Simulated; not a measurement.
# BH4O (doublet): correlated methods under varied settings at distance O1–H3 along a hydrogen transfer = 1.175 Å

Aim: run BH4O (doublet) at one geometry under a spread of methods and options, and see what each costs and gives.

Method: the settings change from run to run; program: unnamed code, Gaussian basis.

10 further runs of the same task are left out: 1 for a mislabelled method, 8 that didn't finish, 1 set aside as unsound or not needed.

## (1) What is computed

The geometry derives from fragments relaxed apart (PBE0/def2-TZVP) and kept rigid, so it is no stationary point. A hydrogen atom is moved between rigid fragments.

6 atoms, charge 0, spin multiplicity 2.

Atoms are counted from 1 here; the program's logs count them from 0.

Bond lengths: O1–H2 0.960 Å, O1–H3 1.175 Å, H3–B4 1.256 Å, B4–H5 1.191 Å, B4–H6 1.191 Å. Angles: H2–O1–H3 105.1°, O1–H3–B4 180.0°, H3–B4–H5 115.3°, H3–B4–H6 115.3°, H5–B4–H6 129.4°.

## (2) MP2 on UHF/STO-3G

in.yaml reads:

```yaml
crystal:
  periodic: [false, false, false]
  atoms:
    - {symbol: O, position_ang: [-1.074549, -0.030281, 0.000000]}
    - {symbol: H, position_ang: [-1.323859, 0.896295, 0.000000]}
    - {symbol: H, position_ang: [0.100451, -0.030281, 0.000000]}
    - {symbol: B, position_ang: [1.356451, -0.030281, 0.000000]}
    - {symbol: H, position_ang: [1.865524, -0.030281, 1.077008]}
    - {symbol: H, position_ang: [1.865524, -0.030281, -1.077009]}
basis:
  gaussian: {orbitals: STO-3G, point_charges: [{charge: 1.00, position_ang: [4.796, -0.237, -0.864]}]}
magnetization: {spin_polarized: true, initial_magnetization: 1}
correlation: {method: mp2, electrons: all}
```

On the command line:

```sh
dft run in.yaml --threads 1 --pin off --events-out ev --progress --plain --max-ram 2393MiB
```

The program printed:

```text
Functional definition: HF
  name "HF"
  cite "Fock, Z. Phys. 61, 126 (1930) doi:10.1007/BF01340294"
  parent pbe
  exchange = exact_x
  correlation = 0
185 factors; integrals over basis functions are off by at most 4.5e-5 eV
mean field evaluation 1: about -2727.8170 eV, gradient 1.8e1 eV
mean field evaluation 2: about -2727.8786 eV, gradient 1.8e1 eV
mean field evaluation 4: about -2731.0597 eV, gradient 2.7e0 eV
mean field evaluation 8: about -2731.2218 eV, gradient 4.7e-2 eV
mean field evaluation 16: about -2731.2162 eV, gradient 4.7e-1 eV
mean field -2731.21883746 eV, -100.3704409900 hartree, gradient 1.3e-6 eV, S^2 0.768416; 5 other end points of the search recorded, 0 dependent functions left out
reference -2731.21883746 eV, -100.3704409900 hartree; 9, 8 occupied and 5, 6 virtual orbitals, 185 factors
second order -1.64317746 eV of doubles, -0.00000000 eV of singles
Total energy: -2732.86201492 eV, -100.4308266478 hartree
```

Run time: 0.12 s. Hardware: 1 thread of Arm Neoverse V1, shared host.

From the report: ⟨S²⟩ of the determinant 0.768 (pure doublet: 0.75).

## (3) BCCD(T)/STO-3G

Changes to in.yaml since step 2:

```diff
@@ -10,4 +10,6 @@
 basis:
-  gaussian: {orbitals: STO-3G, point_charges: [{charge: 1.00, position_ang: [4.796, -0.237, -0.864]}]}
-magnetization: {spin_polarized: true, initial_magnetization: 1}
-correlation: {method: mp2, electrons: all}
+  gaussian: {orbitals: STO-3G}
+magnetization: {spin_polarized: false, initial_magnetization: 1}
+hamiltonian: {xc: {name: B3LYP}}
+correlation: {method: bccd_t, electrons: outside_noble_gas}
+scf: {lower_state_search: off}
```

Launched as before.

The program printed:

```text
Functional definition: B3LYP
  name "B3LYP"
  cite "Stephens, Devlin, Chabalowski & Frisch, J. Phys. Chem. 98, 11623 (1994) doi:10.1021/j100096a001"
  cite "Becke, Phys. Rev. A 38, 3098 (1988) doi:10.1103/PhysRevA.38.3098"
  cite "Lee, Yang & Parr, Phys. Rev. B 37, 785 (1988) doi:10.1103/PhysRevB.37.785"
  cite "Vosko, Wilk & Nusair, Can. J. Phys. 58, 1200 (1980) doi:10.1139/p80-159"
  parameter a0 = 0.2
  parameter ax = 0.72
  parameter ac = 0.81
  exchange = (1 - a0 - ax)*slater_x + ax*b88_x + a0*exact_x
  correlation = (1 - ac)*vwn_rpa_c + ac*lyp_c
these checks for a lower state are left out or cut short: stability, starts, cluster_reference, orbital_swaps, neighbouring_geometries, increment
185 factors; integrals over basis functions are off by at most 4.5e-5 eV
mean field evaluation 1: about -2744.7460 eV, gradient 1.7e1 eV
mean field evaluation 2: about -2744.7227 eV, gradient 1.7e1 eV
mean field evaluation 4: about -2746.1440 eV, gradient 4.1e0 eV
mean field evaluation 8: about -2746.3158 eV, gradient 8.9e-2 eV
mean field evaluation 16: about -2746.3159 eV, gradient 2.3e-6 eV
mean field -2746.31592657 eV, -100.9252487815 hartree, gradient 2.3e-6 eV, S^2 0.750000; 0 other end points of the search recorded, 0 dependent functions left out
2 core orbitals not correlated: weight in the atoms' cores, before any rotation towards them, 1.000 or more for the frozen orbitals, at most 0.000 for the correlated occupied ones
reference -2730.72236245 eV, -100.3521958698 hartree; 7, 6 occupied and 5, 6 virtual orbitals, 185 factors
second order -1.82460420 eV of doubles, -0.19900205 eV of singles
cycle   1  -2.52075596 eV  change   -4.9e-1 eV  update   5.2e-2
cycle   2  -2.72564363 eV  change   -2.0e-1 eV  update   1.9e-2
cycle   3  -2.74773406 eV  change   -2.2e-2 eV  update   4.9e-3
cycle   4  -2.75015143 eV  change   -2.4e-3 eV  update   2.1e-3
cycle   5  -2.75031580 eV  change   -1.6e-4 eV  update   8.3e-4
cycle   6  -2.75048755 eV  change   -1.7e-4 eV  update   4.1e-4
cycle   7  -2.75062258 eV  change   -1.4e-4 eV  update   1.9e-4
cycle   8  -2.75068609 eV  change   -6.4e-5 eV  update   8.6e-5
cycle   9  -2.75069458 eV  change   -8.5e-6 eV  update   4.8e-5
cycle  10  -2.75068520 eV  change    9.4e-6 eV  update   3.3e-5
cycle  11  -2.75068082 eV  change    4.4e-6 eV  update   2.2e-5
cycle  12  -2.75068049 eV  change    3.2e-7 eV  update   1.2e-5
perturbative correction -0.01480891 eV, -0.0005442174 hartree
Total energy: -2733.48785185 eV, -100.4538257309 hartree
Checks for a lower state left out: stability, starts, cluster_reference, orbital_swaps, neighbouring_geometries, increment
```

Run time: 0.72 s. Hardware: 1 thread of Arm Neoverse V1, shared host.

From the report: correlation -2.7655 eV; largest double amplitude 0.07.

## (4) CCSD(T) on ROHF/6-31G

Changes to in.yaml since step 3:

```diff
@@ -10,6 +10,5 @@
 basis:
-  gaussian: {orbitals: STO-3G}
+  gaussian: {orbitals: 6-31G}
 magnetization: {spin_polarized: false, initial_magnetization: 1}
-hamiltonian: {xc: {name: B3LYP}}
-correlation: {method: bccd_t, electrons: outside_noble_gas}
+correlation: {method: ccsd_t, electrons: all}
 scf: {lower_state_search: off}
```

Same command.

The program printed:

```text
Functional definition: HF
  name "HF"
  cite "Fock, Z. Phys. 61, 126 (1930) doi:10.1007/BF01340294"
  parent pbe
  exchange = exact_x
  correlation = 0
these checks for a lower state are left out or cut short: stability, starts, cluster_reference, orbital_swaps, neighbouring_geometries, increment
329 factors; integrals over basis functions are off by at most 3.1e-4 eV
mean field evaluation 1: about -2763.7351 eV, gradient 3.2e1 eV
mean field evaluation 2: about -2763.7347 eV, gradient 3.2e1 eV
mean field evaluation 4: about -2766.6697 eV, gradient 2.1e0 eV
mean field evaluation 8: about -2766.7551 eV, gradient 3.1e-1 eV
mean field evaluation 16: about -2766.7581 eV, gradient 1.4e-6 eV
mean field -2766.75809715 eV, -101.6764846942 hartree, gradient 1.4e-6 eV, S^2 0.750000; 0 other end points of the search recorded, 0 dependent functions left out
reference -2766.75809715 eV, -101.6764846942 hartree; 9, 8 occupied and 17, 18 virtual orbitals, 329 factors
second order -4.86206564 eV of doubles, -0.14241207 eV of singles
cycle   1  -5.27158504 eV  change   -2.6e-1 eV  update   6.4e-2
cycle   2  -5.51142182 eV  change   -2.4e-1 eV  update   2.4e-2
cycle   3  -5.56538314 eV  change   -5.4e-2 eV  update   1.2e-2
cycle   4  -5.56621083 eV  change   -8.3e-4 eV  update   4.9e-3
cycle   5  -5.56517359 eV  change    1.0e-3 eV  update   2.0e-3
cycle   6  -5.56481853 eV  change    3.6e-4 eV  update   8.9e-4
cycle   7  -5.56475124 eV  change    6.7e-5 eV  update   5.4e-4
cycle   8  -5.56487689 eV  change   -1.3e-4 eV  update   3.6e-4
cycle   9  -5.56492516 eV  change   -4.8e-5 eV  update   2.4e-4
cycle  10  -5.56488937 eV  change    3.6e-5 eV  update   1.5e-4
cycle  11  -5.56494334 eV  change   -5.4e-5 eV  update   6.9e-5
cycle  12  -5.56492815 eV  change    1.5e-5 eV  update   3.0e-5
cycle  13  -5.56492687 eV  change    1.3e-6 eV  update   8.5e-6
perturbative correction -0.08242484 eV, -0.0030290569 hartree
Total energy: -2772.40544886 eV, -101.8840210417 hartree
Checks for a lower state left out: stability, starts, cluster_reference, orbital_swaps, neighbouring_geometries, increment
```

Run time: 0.93 s. Hardware: 1 thread of Arm Neoverse V1, shared host.

From the report: correlation -5.6474 eV; T1 0.019; largest double amplitude 0.05.

## (5) BCCD(T) on UHF/cc-pVDZ

Changes to in.yaml since step 4:

```diff
@@ -10,5 +10,6 @@
 basis:
-  gaussian: {orbitals: 6-31G}
-magnetization: {spin_polarized: false, initial_magnetization: 1}
-correlation: {method: ccsd_t, electrons: all}
+  gaussian: {orbitals: cc-pVDZ}
+magnetization: {spin_polarized: true, initial_magnetization: 1}
+correlation: {method: bccd_t, electrons: outside_noble_gas}
 scf: {lower_state_search: off}
+output: {forces: true}
```

The command is unchanged.

The program printed:

```text
Functional definition: HF
  name "HF"
  cite "Fock, Z. Phys. 61, 126 (1930) doi:10.1007/BF01340294"
  parent pbe
  exchange = exact_x
  correlation = 0
these checks for a lower state are left out or cut short: starts, cluster_reference, orbital_swaps, neighbouring_geometries, increment
433 factors; integrals over basis functions are off by at most 1.4e-3 eV
mean field evaluation 1: about -2765.2645 eV, gradient 2.4e1 eV
mean field evaluation 2: about -2765.2923 eV, gradient 2.4e1 eV
mean field evaluation 4: about -2768.1584 eV, gradient 2.8e0 eV
mean field evaluation 8: about -2768.3260 eV, gradient 3.0e-1 eV
mean field evaluation 16: about -2768.3292 eV, gradient 1.7e-6 eV
mean field -2768.32923955 eV, -101.7342231125 hartree, gradient 1.7e-6 eV, S^2 0.774451; 0 other end points of the search recorded, 0 dependent functions left out
2 core orbitals not correlated: weight in the atoms' cores, before any rotation towards them, 1.000 or more for the frozen orbitals, at most 0.000 for the correlated occupied ones
reference -2768.32923955 eV, -101.7342231125 hartree; 7, 6 occupied and 39, 40 virtual orbitals, 433 factors
second order -7.51968919 eV of doubles, -0.00000000 eV of singles
cycle   1  -8.10658899 eV  change   -5.9e-1 eV  update   6.9e-2
cycle   2  -8.38371528 eV  change   -2.8e-1 eV  update   2.4e-2
cycle   3  -8.42499691 eV  change   -4.1e-2 eV  update   1.3e-2
cycle   4  -8.41769286 eV  change    7.3e-3 eV  update   6.2e-3
cycle   5  -8.41318036 eV  change    4.5e-3 eV  update   3.1e-3
cycle   6  -8.41240658 eV  change    7.7e-4 eV  update   1.5e-3
cycle   7  -8.41227306 eV  change    1.3e-4 eV  update   7.6e-4
cycle   8  -8.41234504 eV  change   -7.2e-5 eV  update   5.2e-4
cycle   9  -8.41237353 eV  change   -2.8e-5 eV  update   3.5e-4
cycle  10  -8.41228374 eV  change    9.0e-5 eV  update   2.1e-4
cycle  11  -8.41236182 eV  change   -7.8e-5 eV  update   1.2e-4
cycle  12  -8.41235724 eV  change    4.6e-6 eV  update   6.2e-5
cycle  13  -8.41237247 eV  change   -1.5e-5 eV  update   2.3e-5
cycle  14  -8.41236451 eV  change    8.0e-6 eV  update   9.5e-6
cycle  15  -8.41235962 eV  change    4.9e-6 eV  update   3.4e-6
cycle  16  -8.41235817 eV  change    1.5e-6 eV  update   1.5e-6
cycle  17  -8.41235765 eV  change    5.1e-7 eV  update   6.3e-7
perturbative correction -0.17840353 eV, -0.0065562089 hartree
the calculation of the forces begins
Total energy: -2776.92000074 eV, -102.0499277631 hartree
Atom 0 at    -1.074549    -0.030281     0.000000 Å, force    -1.064946    -1.134536    -0.000000 eV/Å
Atom 1 at    -1.323859     0.896295     0.000000 Å, force     0.198058     0.907882     0.000000 eV/Å
Atom 2 at     0.100451    -0.030281     0.000000 Å, force    -1.817176     0.116241    -0.000000 eV/Å
Atom 3 at     1.356451    -0.030281     0.000000 Å, force     2.033265     0.100863     0.000000 eV/Å
Atom 4 at     1.865524    -0.030281     1.077008 Å, force     0.325400     0.004775     0.213377 eV/Å
Atom 5 at     1.865524    -0.030281    -1.077009 Å, force     0.325400     0.004775    -0.213377 eV/Å
Dipole moment:     0.224268     0.291262    -0.000000 e Å
Checks for a lower state left out: starts, cluster_reference, orbital_swaps, neighbouring_geometries, increment
```

Wall time 9 s (1 thread of Arm Neoverse V1, shared host).

From the report: ⟨S²⟩ of the determinant 0.774 (pure doublet: 0.75); correlation -8.5908 eV; largest double amplitude 0.04.

## (6) The runs in one table

Where basis and cores are those of an earlier UCCSDT(Q)/cc-pVDZ run (-2776.9573 eV), and the state is the same kind, the miss against it is given.

```
                                    level         correlated  functions  energy (eV)  from UCCSDT(Q) (meV)    time
MP2 on UHF/STO-3G (beside a point charge)                all         14   -2732.8620                        0.12 s
       BCCD(T)/STO-3G (on B3LYP orbitals)  outside noble gas         14   -2733.4879                        0.72 s
                    CCSD(T) on ROHF/6-31G                all         26   -2772.4054                        0.93 s
                   BCCD(T) on UHF/cc-pVDZ  outside noble gas         48   -2776.9200                  37.3     9 s
```

## (7) Summary of results

| quantity | value |
| --- | --- |
| runs | 4 |
| quickest | MP2 on UHF/STO-3G (beside a point charge), 0.12 s |
| slowest | BCCD(T) on UHF/cc-pVDZ, 9 s |

Total energies in different bases, with other cores or another treatment of relativity can't be set against each other. BCCD(T) on UHF/cc-pVDZ took 75 times as long as MP2 on UHF/STO-3G (beside a point charge); the jobs differ in more than the method.
